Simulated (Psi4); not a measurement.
**C3H6O (acetone): TPSS/cc-pVDZ**

What is the energy change on altering one bond length of C3H6O (acetone) at TPSS/cc-pVDZ? 

The results are computed with Psi4 1.11.

1 further run of the same task is left out (set aside as unsound or not needed).

**What was measured.**

From NIST CCCBDB, for the gas: dipole moment 2.88 D.

The runs below are set against these values where they give the same quantity.

## Step 1: The structure to begin with

C3H6O has 10 atoms, charge 0, and is taken as a singlet. SMILES: `CC(C)=O`. The shape is that of a PBE0-D4/def2-TZVP optimisation.

Bond lengths: C1–C2 1.506 Å, C2–C3 1.506 Å, C2–O4 1.206 Å, C1–H5 1.093 Å, C1–H6 1.094 Å, C1–H7 1.088 Å, C3–H8 1.094 Å, C3–H9 1.088 Å, C3–H10 1.093 Å. Some angles: C1–C2–C3 116.4°, C1–C2–O4 121.8°, C3–C2–O4 121.8°, C2–C1–H5 110.6°, C2–C1–H6 109.7°, C2–C1–H7 110.1°, C2–C3–H8 109.7°, C2–C3–H9 110.1°, C2–C3–H10 110.6°, H5–C1–H6 106.8°.

## Step 2: The energy at TPSS/cc-pVDZ

Input file run.py:

```python
import psi4

psi4.set_memory('1600 MB')
psi4.set_num_threads(1)
psi4.set_output_file('run.log', False)

m = psi4.geometry("""
0 1
C
C 1 1.506179
C 2 1.506189 1 116.35719
O 2 1.205609 1 121.81998 3 -179.99153
H 1 1.093376 2 110.61036 4 126.77407
H 1 1.09418 5 106.7608 2 -119.2902
H 1 1.088323 5 110.0755 6 -118.78294
H 3 1.09417 2 109.69708 4 -115.83878
H 3 1.088269 8 109.524 2 -120.98692
H 3 1.093422 9 110.06509 8 117.08016
symmetry c1
""")

psi4.set_options({
    'basis': 'cc-pVDZ',
    'reference': 'rks',
    'puream': True,
    'e_convergence': 1e-09,
    'd_convergence': 1e-08,
    'scf_type': 'pk',
    'dft_radial_points': 99,
    'dft_spherical_points': 590,
})

E, wfn = psi4.energy("tpss", return_wfn=True)
psi4.oeprop(wfn, "MULLIKEN_CHARGES", "WIBERG_LOWDIN_INDICES", "DIPOLE", title="TPSS")
print(f'total energy {E:.8f} hartree = {E * 27.211386:.5f} eV')
for k, v in sorted(psi4.core.scalar_variables().items()):
    print(f'{k:45s} {v:18.10f}')
```

On the command line:

```sh
$ python run.py
```

run.log, cut to the lines that bear on the results:

```text
[...]
  Running in c1 symmetry.
[...]
  Nuclear repulsion =  119.918717726116711
[...]
  Multiplicity = 1
[...]
  Nalpha       = 16
  Nbeta        = 16
[...]
    Number of basis functions: 86
[...]
   @RKS iter   1:  -192.80214475474298   -1.84903e-01   1.01954e-02 ADIIS/DIIS
[...]
   @RKS iter  11:  -193.19390920040050   -1.30740e-12   2.73956e-09 DIIS
[...]
    Orbital Energies [Eh]
    ---------------------
    Doubly Occupied:
       1A    -18.880222     2A    -10.077235     3A    -10.003402
       4A    -10.003388     5A     -0.970167     6A     -0.713725
       7A     -0.657461     8A     -0.482974     9A     -0.418300
      10A     -0.413344    11A     -0.403618    12A     -0.363790
      13A     -0.347312    14A     -0.338413    15A     -0.310479
      16A     -0.197622
[...]
  @RKS Final Energy:  -193.19390920040050
   => Energetics <=
    Nuclear Repulsion Energy =            119.9187177261167108
    One-Electron Energy =                -498.4258112039806292
    Two-Electron Energy =                 212.4816962773445823
    DFT Exchange-Correlation Energy =     -27.1685119998811722
    Empirical Dispersion Energy =           0.0000000000000000
    VV10 Nonlocal Energy =                  0.0000000000000000
    Total Energy =                       -193.1939092004004976
[...]
 Multipole Moments:
 ------------------------------------------------------------------------------------
     Multipole            Electronic (a.u.)      Nuclear  (a.u.)        Total (a.u.)
 ------------------------------------------------------------------------------------
 L = 1.  Multiply by 2.5417464519 to convert [e a0] to [Debye]
 Dipole X            :          0.0001015           -0.0002012           -0.0000996
 Dipole Y            :          3.4446582           -4.3127197           -0.8680615
 Dipole Z            :          2.1376261           -2.6762952           -0.5386691
 Magnitude           :                                                    1.0216140
[...]
  Mulliken Charges: (a.u.)
   Center  Symbol    Alpha    Beta     Spin     Total
       1     C     3.00582  3.00582  0.00000 -0.01164
       2     C     3.01621  3.01621  0.00000 -0.03242
       3     C     3.00581  3.00581  0.00000 -0.01162
       4     O     4.09870  4.09870  0.00000 -0.19741
       5     H     0.47985  0.47985  0.00000  0.04031
       6     H     0.47629  0.47629  0.00000  0.04741
       7     H     0.48059  0.48059  0.00000  0.03882
       8     H     0.47632  0.47632  0.00000  0.04737
       9     H     0.48060  0.48060  0.00000  0.03880
      10     H     0.47982  0.47982  0.00000  0.04037
[...]
```

On the terminal:

```text
total energy -193.19390920 hartree = -5257.07404 eV
CURRENT ENERGY                                   -193.1939092004
CURRENT REFERENCE ENERGY                         -193.1939092004
DD SOLVATION ENERGY                                 0.0000000000
DFT FUNCTIONAL TOTAL ENERGY                      -193.1939092004
DFT TOTAL ENERGY                                 -193.1939092004
DFT VV10 ENERGY                                     0.0000000000
DFT XC ENERGY                                     -27.1685119999
GRID ELECTRONS ALPHA                               15.9999999560
GRID ELECTRONS BETA                                15.9999999560
GRID ELECTRONS TOTAL                               31.9999999119
NUCLEAR REPULSION ENERGY                          119.9187177261
ONE-ELECTRON ENERGY                              -498.4258112040
PCM POLARIZATION ENERGY                             0.0000000000
PE ENERGY                                           0.0000000000
SCF ITERATION ENERGY                             -193.1939092004
SCF ITERATIONS                                     11.0000000000
SCF TOTAL ENERGY                                 -193.1939092004
TWO-ELECTRON ENERGY                               212.4816962773
XC GRID RADIAL POINTS                              99.0000000000
XC GRID SPHERICAL POINTS                          590.0000000000
XC GRID TOTAL POINTS                           549781.0000000000
```

Run time: 50 s. Hardware: 1 thread of Intel Xeon Platinum 8488C (Sapphire Rapids), shared host; peak memory 1 GiB.

## Step 3: The distorted shape: energy and forces at TPSS/cc-pVDZ

Input file job.json:

```json
{
 "schema_name": "qcschema_input",
 "schema_version": 1,
 "molecule": {
  "schema_name": "qcschema_molecule",
  "schema_version": 2,
  "symbols": ["C", "C", "C", "O", "H", "H", "H", "H", "H", "H"],
  "geometry": [-2.15792173, 2.04616332, -1.26038307, 0.94108361, 0.08825021, -0.75702429, 0.99229519, -1.63688077, 1.50630069, 2.71175699, 0.25473508, -2.18093292, -3.80916441, 0.80423531, -1.27134349, -2.41303475, 3.3634914, 0.31281392, -2.05266398, 3.09628413, -3.02557625, -0.44200694, -3.11067817, 1.29181678, 2.84725035, -2.50502095, 1.69281666, 0.52175338, -0.593374, 3.22651839],
  "molecular_charge": 0,
  "molecular_multiplicity": 1,
  "fix_symmetry": "c1",
  "fix_com": true,
  "fix_orientation": true
 },
 "driver": "gradient",
 "model": {
  "method": "tpss",
  "basis": "cc-pVDZ"
 },
 "keywords": {
  "puream": true,
  "e_convergence": 1e-09,
  "d_convergence": 1e-08,
  "scf_type": "pk",
  "dft_radial_points": 99,
  "dft_spherical_points": 590,
  "scf_properties": ["MAYER_INDICES", "MULLIKEN_CHARGES", "DIPOLE"]
 }
}
```

On the command line:

```sh
$ psi4 --qcschema job.json -n 1 --memory 1600MB
```

stdout, cut to the lines that bear on the results:

```text
[...]
  Running in c1 symmetry.
[...]
  Nuclear repulsion =  112.315752122052004
[...]
  Multiplicity = 1
[...]
  Nalpha       = 16
  Nbeta        = 16
[...]
    Number of basis functions: 86
[...]
   @RKS iter   1:  -192.77905158299302   -4.77523e-01   1.00485e-02 DIIS/ADIIS
[...]
   @RKS iter  12:  -193.15531804492235   -1.39266e-12   2.71651e-09 DIIS
[...]
  @RKS Final Energy:  -193.15531804492235
   => Energetics <=
    Nuclear Repulsion Energy =            112.3157521220520039
    One-Electron Energy =                -483.1766461950774101
    Two-Electron Energy =                 204.7372005776655044
    DFT Exchange-Correlation Energy =     -27.0316245495624585
    Empirical Dispersion Energy =           0.0000000000000000
    VV10 Nonlocal Energy =                  0.0000000000000000
    Total Energy =                       -193.1553180449223532
[...]
 Multipole Moments:
 ------------------------------------------------------------------------------------
     Multipole            Electronic (a.u.)      Nuclear  (a.u.)        Total (a.u.)
 ------------------------------------------------------------------------------------
 L = 1.  Multiply by 2.5417464519 to convert [e a0] to [Debye]
 Dipole X            :        -15.5198436           14.9989320           -0.5209116
 Dipole Y            :         -6.3384038            6.0780149           -0.2603889
 Dipole Z            :         18.9801846          -18.2870574            0.6931272
 Magnitude           :                                                    0.9053047
[...]
  -Total Gradient:
     Atom            X                  Y                   Z
    ------   -----------------  -----------------  -----------------
       1       -0.040705139529     0.028855006895    -0.012874982927
       2        0.035913320822    -0.026880118974     0.011412959794
       3        0.009455531626    -0.004718475101    -0.000542143219
       4        0.007352986570    -0.006676835030     0.003832491648
       5        0.001519233008     0.010264628025     0.001101451542
       6       -0.006051382248    -0.003344121121    -0.007495165893
       7       -0.007676184740    -0.000860631964     0.008658371192
       8        0.006105474360     0.004954129248     0.001124701664
       9       -0.008295032174     0.002746802790     0.000845342698
      10        0.002379861499    -0.004340221334    -0.006062199544
[...]
```

Run time: 61 s. Hardware: 1 thread of Intel Xeon Platinum 8488C (Sapphire Rapids), shared host; peak memory 0.98 GiB.

## Step 4: Outcome

Level: TPSS/cc-pVDZ.

| quantity | value |
| --- | --- |
| first shape: total energy | -193.19391 Eh |
| first shape: dipole moment | 2.60 D |
| first shape: HOMO energy | -5.38 eV |
| first shape: LUMO energy | -1.06 eV |
| first shape: HOMO–LUMO gap | 4.32 eV |
| distorted shape: total energy | -193.15532 Eh |
| distorted shape: dipole moment | 2.30 D |
| distorted shape: HOMO energy | -5.54 eV |
| distorted shape: LUMO energy | -1.30 eV |
| distorted shape: HOMO–LUMO gap | 4.24 eV |
| distorted shape: largest force on an atom | 2.650 eV/Å |
| energy change with the C1–C2 bond stretched from 1.506 to 1.958 Å | 1.050 eV |

In words: With the C1–C2 bond stretched from 1.506 to 1.958 Å the energy rises by 1.05 eV (101 kJ/mol). The first shape isn't relaxed at this level, so the change isn't measured from a minimum. The measured dipole moment is 2.88 D (NIST CCCBDB); the computed value is 0.28 D (10 %) too low. Mulliken charges (distorted shape) run from -0.16 on O4 to +0.06 on H8.
